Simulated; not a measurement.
**AlLiH (doublet): one geometry, many settings at scale of all distances = 1.996**

What do other methods and options give for AlLiH (doublet) at this geometry, and how long do they take?

Program: an electronic-structure code, Gaussian basis. Level of theory: the settings change from run to run. These are calculated values, not measurements.

26 further runs of the same task are left out: 16 for a known fault of the program, 8 that didn't finish, 2 set aside as unsound or not needed. Runs told in other sessions of the task aren't counted.

## 1. The geometry

The geometry derives from a PBE0/def2-TZVP stationary point (not a proven minimum). All distances are scaled together.

3 atoms, charge 0, spin multiplicity 2.

Atoms are counted from 1 here; the program's logs count them from 0.

No contacts short enough for the rule that draws bonds.

## 2. CCSDT/def2-SVP

The input, in.yaml:

```yaml
crystal:
  periodic: [false, false, false]
  atoms:
    - {symbol: Al, position_ang: [0.000000, -0.166019, 0.970848]}
    - {symbol: Li, position_ang: [0.000000, 0.354106, -4.266237]}
    - {symbol: H, position_ang: [0.000000, 2.005675, 3.390056]}
basis:
  gaussian: {orbitals: def2-SVP}
magnetization: {spin_polarized: true, initial_magnetization: 1}
hamiltonian: {xc: {name: PBE0}}
correlation: {method: ccsdt, electrons: outside_noble_gas}
scf: {omitted_lower_state_checks: [cluster_reference]}
```

Command:

```sh
$ dft run in.yaml --threads 1 --pin off --events-out ev --progress --plain --max-ram 2393MiB
```

What it wrote (excerpt; [...] marks lines left out):

```text
Functional definition: PBE0
  name "PBE0"
  cite "Adamo & Barone, J. Chem. Phys. 110, 6158 (1999) doi:10.1063/1.478522"
  cite "Perdew, Burke & Ernzerhof, Phys. Rev. Lett. 77, 3865 (1996) doi:10.1103/PhysRevLett.77.3865"
  parent pbe
[...]
532 factors; integrals over basis functions are off by at most 1.5e-7 eV
[...]
mean field -6806.74964035 eV, -250.1434355023 hartree, gradient 1.9e-6 eV, S^2 1.259682; 13 other end points of the search recorded, 0 dependent functions left out
6 core orbitals not correlated: weight in the atoms' cores, before any rotation towards them, 1.000 or more for the frozen orbitals, at most 0.000 for the correlated occupied ones
reference -6794.80689847 eV, -249.7045478334 hartree; 3, 2 occupied and 23, 24 virtual orbitals, 532 factors
second order -1.12275274 eV of doubles, -0.13940301 eV of singles
cycle   1  -1.53990106 eV  change   -2.7e-1 eV  update   7.0e-2
[...]
cycle  49  -1.99213431 eV  change   -4.8e-7 eV  update   3.7e-7
Total energy: -6796.79903278 eV, -249.7777574188 hartree
Checks for a lower state left out: cluster_reference
```

Wall time 8 s (1 thread of Intel Xeon at 2.60GHz, shared host).

From the report: ⟨S²⟩ of the determinant 1.260 (pure doublet: 0.75); correlation -1.9921 eV; T1 0.109; largest double amplitude 0.29. The determinant of CCSDT (⟨S²⟩ 1.26) is far from a pure spin state, so its energy mixes those of several spin states; high orders of coupled cluster remove much of that, low ones don't. The orbitals are Kohn-Sham ones, so correlation energy and T1 don't compare with those on Hartree-Fock orbitals.

## 3. CCSDT/cc-pVDZ

The input, in.yaml:

```yaml
crystal:
  periodic: [false, false, false]
  atoms:
    - {symbol: Al, position_ang: [0.000000, -0.166019, 0.970848]}
    - {symbol: Li, position_ang: [0.000000, 0.354106, -4.266237]}
    - {symbol: H, position_ang: [0.000000, 2.005675, 3.390056]}
basis:
  gaussian: {orbitals: cc-pVDZ}
magnetization: {spin_polarized: false, initial_magnetization: 1}
hamiltonian: {xc: {name: B3LYP}}
correlation: {method: ccsdt, electrons: valence}
output: {forces: true}
```

Launched as before.

What it wrote (excerpt; [...] marks lines left out):

```text
Functional definition: B3LYP
  name "B3LYP"
  cite "Stephens, Devlin, Chabalowski & Frisch, J. Phys. Chem. 98, 11623 (1994) doi:10.1021/j100096a001"
  cite "Becke, Phys. Rev. A 38, 3098 (1988) doi:10.1103/PhysRevA.38.3098"
  cite "Lee, Yang & Parr, Phys. Rev. B 37, 785 (1988) doi:10.1103/PhysRevB.37.785"
  cite "Vosko, Wilk & Nusair, Can. J. Phys. 58, 1200 (1980) doi:10.1139/p80-159"
[...]
648 factors; integrals over basis functions are off by at most 2.0e-7 eV
[...]
mean field -6813.66890055 eV, -250.3977136244 hartree, gradient 7.9e-6 eV, S^2 0.750000; 6 other end points of the search recorded, 0 dependent functions left out
[...]
unrestricted determinant -6797.69393778 eV, -249.8106445710 hartree, S^2 1.6115
5 core orbitals not correlated: weight in the atoms' cores, before any rotation towards them, 1.000 or more for the frozen orbitals, at most 0.000 for the correlated occupied ones
reference -6796.42523803 eV, -249.7640207152 hartree; 4, 3 occupied and 28, 29 virtual orbitals, 648 factors
second order -1.85849327 eV of doubles, -0.21234298 eV of singles
cycle   1  -2.35264127 eV  change   -3.0e-1 eV  update   1.3e-1
[...]
cycle  33  -2.97058253 eV  change    2.5e-7 eV  update   7.6e-7
[...]
Total energy: -6799.39582057 eV, -249.8731876098 hartree
Atom 0 at     0.000000    -0.166019     0.970848 Å, force    -0.000000     0.627841     0.667354 eV/Å
Atom 1 at     0.000000     0.354106    -4.266237 Å, force    -0.000000    -0.002139     0.032220 eV/Å
Atom 2 at     0.000000     2.005675     3.390056 Å, force     0.000000    -0.625702    -0.699574 eV/Å
Dipole moment:     0.000000    -0.364900    -0.485425 e Å
```

Wall time 34 s (1 thread of Intel Xeon at 2.60GHz, shared host); peak memory 0.35 GiB.

From the report: correlation -2.9706 eV; T1 0.052; largest double amplitude 0.20. The orbitals are Kohn-Sham ones, so correlation energy and T1 don't compare with those on Hartree-Fock orbitals.

## 4. CCSDT(Q) on ROHF/cc-pVDZ

in.yaml, as its differences from that of step 3:

```diff
@@ -9,4 +9,3 @@
 magnetization: {spin_polarized: false, initial_magnetization: 1}
-hamiltonian: {xc: {name: B3LYP}}
-correlation: {method: ccsdt, electrons: valence}
-output: {forces: true}
+correlation: {method: ccsdt_q, electrons: outside_noble_gas, diis_vectors: 1}
+scf: {lower_state_search: light}
```

Same command.

What it wrote (excerpt; [...] marks lines left out):

```text
Functional definition: HF
  name "HF"
  cite "Fock, Z. Phys. 61, 126 (1930) doi:10.1007/BF01340294"
  parent pbe
[...]
648 factors; integrals over basis functions are off by at most 2.0e-7 eV
[...]
mean field -6796.74179221 eV, -249.7756538668 hartree, gradient 4.1e-6 eV, S^2 0.750000; 10 other end points of the search recorded, 0 dependent functions left out
[...]
determinant -6796.74179221 eV, -249.7756538668 hartree, with singles and doubles -6799.28358373 eV, -249.8690629822 hartree
determinant -6796.19457528 eV, -249.7555440152 hartree, with singles and doubles -6798.80905640 eV, -249.8516244243 hartree
determinant -6795.79857186 eV, -249.7409911580 hartree, with singles and doubles -6798.84955722 eV, -249.8531128021 hartree
determinant -6795.01799763 eV, -249.7123055845 hartree, with singles and doubles -6797.55289352 eV, -249.8054612902 hartree
[...]
determinant -6795.79857186 eV, -249.7409911580 hartree, with singles and doubles -6799.27115473 eV, -249.8686062248 hartree
determinant -6795.93289462 eV, -249.7459274287 hartree, with singles and doubles -6799.27274994 eV, -249.8686648478 hartree
determinant -6795.93289462 eV, -249.7459274287 hartree, with singles and doubles -6799.27502524 eV, -249.8687484636 hartree
unrestricted determinant -6797.69393780 eV, -249.8106445717 hartree, S^2 1.6115
6 core orbitals not correlated: weight in the atoms' cores, before any rotation towards them, 1.000 or more for the frozen orbitals, at most 0.000 for the correlated occupied ones
reference -6796.74179221 eV, -249.7756538668 hartree; 3, 2 occupied and 28, 29 virtual orbitals, 648 factors
second order -1.56014789 eV of doubles, -0.00029534 eV of singles
cycle   1  -1.99377179 eV  change   -4.3e-1 eV  update   1.2e-1
[...]
cycle  25  -2.68607092 eV  change   -9.5e-9 eV  update   6.2e-7
perturbative correction -0.00386528 eV, -0.0001420463 hartree
Total energy: -6799.43172841 eV, -249.8745071986 hartree
```

Wall time 23 s (1 thread of Intel Xeon at 2.60GHz, shared host).

From the report: correlation -2.6899 eV; T1 0.090; largest double amplitude 0.22.

## 5. CCSD(T) on UHF/pcseg-2

The input, in.yaml:

```yaml
crystal:
  periodic: [false, false, false]
  atoms:
    - {symbol: Al, position_ang: [0.000000, -0.166019, 0.970848]}
    - {symbol: Li, position_ang: [0.000000, 0.354106, -4.266237]}
    - {symbol: H, position_ang: [0.000000, 2.005675, 3.390056]}
basis:
  gaussian: {orbitals: pcseg-2}
magnetization: {spin_polarized: true, initial_magnetization: 1}
correlation: {method: ccsd_t, electrons: valence}
output: {forces: true}
```

Launched as before.

What it wrote (excerpt; [...] marks lines left out):

```text
Functional definition: HF
  name "HF"
  cite "Fock, Z. Phys. 61, 126 (1930) doi:10.1007/BF01340294"
  parent pbe
[...]
446 factors; integrals over basis functions are off by at most 1.3e-3 eV
[...]
mean field -6797.56231098 eV, -249.8058073754 hartree, gradient 2.4e-6 eV, S^2 1.593506; 40 other end points of the search recorded, 0 dependent functions left out
determinant -6797.56231098 eV, -249.8058073754 hartree, with singles and doubles -6799.37712322 eV, -249.8725004948 hartree
determinant -6797.55276510 eV, -249.8054565705 hartree, with singles and doubles -6799.37822260 eV, -249.8725408965 hartree
determinant -6797.41286790 eV, -249.8003154435 hartree, with singles and doubles -6799.01807991 eV, -249.8593058967 hartree
determinant -6797.40143396 eV, -249.7998952537 hartree, with singles and doubles -6798.99792416 eV, -249.8585651866 hartree
[...]
5 core orbitals not correlated: weight in the atoms' cores, before any rotation towards them, 1.000 or more for the frozen orbitals, at most 0.000 for the correlated occupied ones
reference -6797.56231098 eV, -249.8058073754 hartree; 4, 3 occupied and 54, 55 virtual orbitals, 446 factors
second order -1.23821863 eV of doubles, -0.00000000 eV of singles
cycle   1  -1.92716206 eV  change   -2.3e-6 eV  update   7.2e-6
[...]
cycle  14  -1.92716674 eV  change   -2.8e-8 eV  update   8.2e-8
perturbative correction -0.08135490 eV, -0.0029897374 hartree
[...]
Total energy: -6799.57083262 eV, -249.8796191842 hartree
Atom 0 at     0.000000    -0.166019     0.970848 Å, force     0.000000     0.743082     0.806286 eV/Å
Atom 1 at     0.000000     0.354106    -4.266237 Å, force    -0.000000    -0.000910     0.024033 eV/Å
Atom 2 at     0.000000     2.005675     3.390056 Å, force     0.000000    -0.742171    -0.830319 eV/Å
Dipole moment:    -0.000000    -0.548420    -0.766793 e Å
```

Wall time 50 s (1 thread of Intel Xeon at 2.60GHz, shared host); peak memory 0.27 GiB.

From the report: ⟨S²⟩ of the determinant 1.594 (pure doublet: 0.75); correlation -2.0085 eV; T1 0.096; largest double amplitude 0.20. The determinant of CCSD(T) (⟨S²⟩ 1.59) is far from a pure spin state, so its energy mixes those of several spin states; high orders of coupled cluster remove much of that, low ones don't.

## 6. All runs side by side

Where basis and cores are those of an earlier FCI/cc-pVDZ run (-6799.4315 eV), and the records show the same count of frozen orbitals and kind of state, the miss against it is given; a blank cell means that this couldn't be shown.

```tsv
level	correlated	functions	energy (eV)	from FCI (meV)	time
CCSDT/def2-SVP (on PBE0 orbitals)	outside noble gas	32	-6796.7990		8 s
CCSDT/cc-pVDZ (on B3LYP orbitals)	valence	37	-6799.3958		34 s
CCSDT(Q) on ROHF/cc-pVDZ	outside noble gas	37	-6799.4317	-0.2	23 s
CCSD(T) on UHF/pcseg-2	valence	63	-6799.5708		50 s
```

## 7. What came out

```
quantity                                   value
    runs                                       4
quickest  CCSDT/def2-SVP (on PBE0 orbitals), 8 s
 slowest            CCSD(T) on UHF/pcseg-2, 50 s
```

In words: Total energies in different bases, with other cores or another treatment of relativity can't be set against each other. CCSD(T) on UHF/pcseg-2 took 6 times as long as CCSDT/def2-SVP (on PBE0 orbitals); the jobs differ in more than the method.
